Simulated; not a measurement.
**Bismuth, A7 rhombohedral under r²SCAN: how the k-point mesh moves the result**

A convergence test of the k-point mesh. The geometry was relaxed under r²SCAN beforehand and stays fixed; 6 values are run, from 2×2×2 to 12×12×12. Wanted are the values from which on the energy stays within 10 and 1 meV/atom, and the pressure within 0.5 GPa, of the last run. Within the series other settings stay, but some runs also write fields, which adds to their time. Spin polarisation is left out.

Method: DFT r²SCAN, plane waves with PAW, scalar-relativistic.

## Step 1: The structure to begin with

Symmetry: R-3m, No. 166, trigonal system. Conventional cell: a = 4.535 Å, b = 4.535 Å, c = 12.350 Å, α = 90.00°, β = 90.00°, γ = 120.00°. Bi (site symmetry 3m) is surrounded by 3 Bi at 3.07 Å.

Structure file:

```cif
data_structure
_symmetry_space_group_name_H-M 'R-3m:H'
_symmetry_Int_Tables_number 166
_cell_length_a 4.5345
_cell_length_b 4.5345
_cell_length_c 12.3500
_cell_angle_alpha 90.000
_cell_angle_beta 90.000
_cell_angle_gamma 120.000
_cell_volume 219.92
loop_
_atom_site_label
_atom_site_type_symbol
_atom_site_symmetry_multiplicity
_atom_site_Wyckoff_symbol
_atom_site_fract_x
_atom_site_fract_y
_atom_site_fract_z
_atom_site_occupancy
Bi1 Bi 6 c 0.33333 0.66667 0.89838 1
```

## Step 2: With a k-mesh of 2×2×2

The run at 2×2×2.

Contents of input.yaml:

```yaml
crystal:
  lattice:
    - [2.2672586491, 1.3090023913, 4.1166667488]
    - [-2.2672586491, 1.3090023913, 4.1166667488]
    - [0.0, -2.6180047827, 4.1166667487]
  atoms:
    - { symbol: Bi, position: [0.2317091399, 0.2317091399, 0.2317091399] }
    - { symbol: Bi, position: [0.7682908601, 0.7682908601, 0.7682908601] }
hamiltonian:
  xc: r2scan
  pseudopotentials:
    kind: paw
    paw:
      Bi: "pseudopotentials/Bi.paw"
basis:
  ecutwfc: 500
  fft_grid_basis: typed
kpoints:
  mp_grid: { grid: [2, 2, 2], shift: [0, 0, 0] }
magnetization:
  spin_polarized: false
scf:
  occupations: { method: fermi_dirac, width: 0.1 }
  lower_state_search: "off"
output:
  stress: true
```

Command:

```sh
$ dft run input.yaml --threads 2 --pin off --max-ram 5120MiB --backend cpu --events-out ev --progress --plain --runs-dir out
```

## Step 3: With a k-mesh of 3×3×3

The run at 3×3×3.

input.yaml, as its differences from that of step 2:

```diff
@@ -18,3 +18,3 @@
 kpoints:
-  mp_grid: { grid: [2, 2, 2], shift: [0, 0, 0] }
+  mp_grid: { grid: [3, 3, 3], shift: [0, 0, 0] }
 magnetization:
```

## Step 4: With a k-mesh of 4×4×4

The run at 4×4×4.

input.yaml, as its differences from that of step 3:

```diff
@@ -18,3 +18,3 @@
 kpoints:
-  mp_grid: { grid: [3, 3, 3], shift: [0, 0, 0] }
+  mp_grid: { grid: [4, 4, 4], shift: [0, 0, 0] }
 magnetization:
```

## Step 5: With a k-mesh of 5×5×5

The run at 5×5×5.

input.yaml, as its differences from that of step 4:

```diff
@@ -18,3 +18,3 @@
 kpoints:
-  mp_grid: { grid: [4, 4, 4], shift: [0, 0, 0] }
+  mp_grid: { grid: [5, 5, 5], shift: [0, 0, 0] }
 magnetization:
@@ -26 +26,5 @@
   stress: true
+  write_density: true
+  write_potential: true
+  elf: true
+  volumetric_format: npy
```

## Step 6: With a k-mesh of 7×7×7

The run at 7×7×7.

input.yaml, as its differences from that of step 5:

```diff
@@ -18,3 +18,3 @@
 kpoints:
-  mp_grid: { grid: [5, 5, 5], shift: [0, 0, 0] }
+  mp_grid: { grid: [7, 7, 7], shift: [0, 0, 0] }
 magnetization:
```

## Step 7: With a k-mesh of 12×12×12

The run at 12×12×12.

input.yaml, as its differences from that of step 6:

```diff
@@ -18,3 +18,3 @@
 kpoints:
-  mp_grid: { grid: [7, 7, 7], shift: [0, 0, 0] }
+  mp_grid: { grid: [12, 12, 12], shift: [0, 0, 0] }
 magnetization:
```

(Steps that only read results are left out.)

Q: Predict the outcome of this session. Wanted: pressure at 12×12×12.

As calculated:

```
                                           quantity                        value
      E(σ → 0) stays within 10 meV/atom of 12×12×12                from 7×7×7 on
                   E(σ → 0) stays within 1 meV/atom  not reached before 12×12×12
                      pressure stays within 0.5 GPa                from 3×3×3 on
                               pressure at 12×12×12                     0.04 GPa
                    CPU time, dearest over cheapest                           16
energy of a separate run on a finer mesh (14×14×14)  +0.7 meV/atom from 12×12×12
```

**Reading.** At 2×2×2 the energy differs by +733.9 meV/atom and the pressure by +5.3 GPa. The error changes sign along the series: k-point sums are not variational. The energy has not settled to 1 meV/atom before the last mesh. Metals converge slowly, as the Fermi surface must be resolved. A run on a finer mesh agrees with the yardstick to 1 meV/atom. The cell taken over is 4 % larger than the measured one (35.39 Å³/atom, COD).

**Sources of the measured values.**

The bulk lattice constants in the hexagonal setting are a = 4.546 ± 0.0005 Å and c = 11.862 ± 0.001 Å, from earlier X-ray diffraction on a single crystal at room temperature, quoted in [7]. Thermal expansion makes them larger than those of a static lattice, by roughly 0.3% in a and 0.5% in c. The two atoms of the primitive cell lie 5.54 Å apart along the trigonal axis at room temperature, a literature value quoted in [1]; this is not the shortest Bi–Bi distance.

An 80 nm epitaxial film on Si(111) gave a mean a of 4.545 Å (standard deviation 0.0096 Å) and a mean c of 11.870 Å (0.0015 Å) [7]. Another film on Si(111) gave c = 11.86 ± 0.01 Å [6]. Scanning tunnelling microscopy on a Bi(111) film shows bilayer steps of 4.0 Å [9], in keeping with c/3.

Shubnikov–de Haas oscillations of an undoped single crystal at 2 K have a frequency of 6.352 T for the T-point hole pocket, with the field along the trigonal axis [2]. The hole Fermi energy derived from them is 11.5 meV, and the hole concentration 2.93 × 10¹⁷ cm⁻³ [2]. The overlap between the L-point electron band and the T-point hole band is about 37 meV at 4.2 K, as quoted in [2].

Raman spectra of a bulk crystal show the Eg mode at 70 cm⁻¹ and the A1g mode at 97 cm⁻¹ [4]. Coherent phonons in a 16 nm polycrystalline film at room temperature give 2.93 THz for A1g [10], or about 98 cm⁻¹. At room temperature anharmonicity lowers this mode by a few cm⁻¹ from its harmonic frequency. Earlier powder values are 69.0 and 94.5 cm⁻¹, quoted in [5], and a 40 nm evaporated film gave 69 and 94 cm⁻¹ [3]; both A1g values are somewhat low against the usual 97–98 cm⁻¹.

The extreme-ultraviolet reflectivity of a (0001) crystal peaks 0.6 eV above the Fermi level, which is placed at a photon energy of 24 eV; a calculation ties this peak to the energy where the empty states are densest [1]. The next large peak lies 3.10 ± 0.01 eV higher and is assigned to the deeper 5d level [1]. Tabulated levels quoted there, relative to the Fermi level, are −24.4 ± 0.6 eV (5d5/2) and −26.5 ± 0.5 eV (5d3/2) [1]; their difference of 2.1 eV is too uncertain to test the splitting, which is usually put near 3 eV.

In photoemission, a 12-bilayer Bi(111) film on InAs(111)A has a surface resonance 2 eV below the Fermi level at normal emission [11].

The remaining values are doubtful guides to the bulk. Evaporated films of 5–20 nm have modes at 73 and 98 cm⁻¹, a rise ascribed to phonon confinement in small grains [3]. Strained films on Si(111) give 72.7–75.8 cm⁻¹ for Eg and 98.7–101.0 cm⁻¹ for A1g, taken as a sign of departure from the rhombohedral structure [5], though higher frequencies alone do not prove a change of symmetry. A 4 nm Bi(110) film on sapphire has a slightly compressed mean layer spacing of 3.24 Å [8].

Sources

[1] "Coherent energy exchange between carriers and phonons in Peierls-distorted bismuth unveiled by broadband XUV pulses" (2021, arXiv:2103.03137)
[2] "P-type doping of elemental bismuth with indium, gallium and tin: a novel doping mechanism in solids" (2014, arXiv:1409.4358)
[3] "Raman Signal Reveals the Rhombohedral Crystallographic Structure in Ultra-thin Layers of Bismuth Thermally Evaporated on Amorphous Substrate" (2021, arXiv:2103.09400)
[4] "Method of Mechanical Exfoliation of Bismuth with Micro-Trench Structures" (2023, arXiv:2311.01321)
[5] "The Crystalline Structure of Thin Bismuth Layers Grown on Silicon (111) Substrates" (2022, doi:10.3390/ma15144847)
[6] "Phase-Selective Epitaxy of Trigonal and Orthorhombic Bismuth Thin Films on Si (111)" (2023, doi:10.3390/nano13142143)
[7] "Structural properties of Bi thin film grown on Si (111) by quasi-van der Waals epitaxy" (2022, doi:10.1038/s41598-022-06472-5)
[8] "Controlling the growth of Bi(110) and Bi(111) films on an insulating substrate" (2016, arXiv:1611.04556)
[9] "Surface Landau levels and spin states in bismuth (111) ultrathin films" (2016, doi:10.1038/ncomms10814)
[10] "Ultrafast scattering dynamics of coherent phonons in Bi$_{1-x}$Sb$_{x}$ in the Weyl semimetal phase" (2021, arXiv:2102.02397)
[11] "Bi monocrystal formation on InAs(111)A and B substrates" (2018, arXiv:1807.00306)

Timing: 7 timed runs behind this (inputs of 2 atoms) took 1.8 to 32 s of wall time each (median 4.1 s), on 2 threads of Arm Neoverse V1. The hosts were shared with other jobs. The program was a development build.
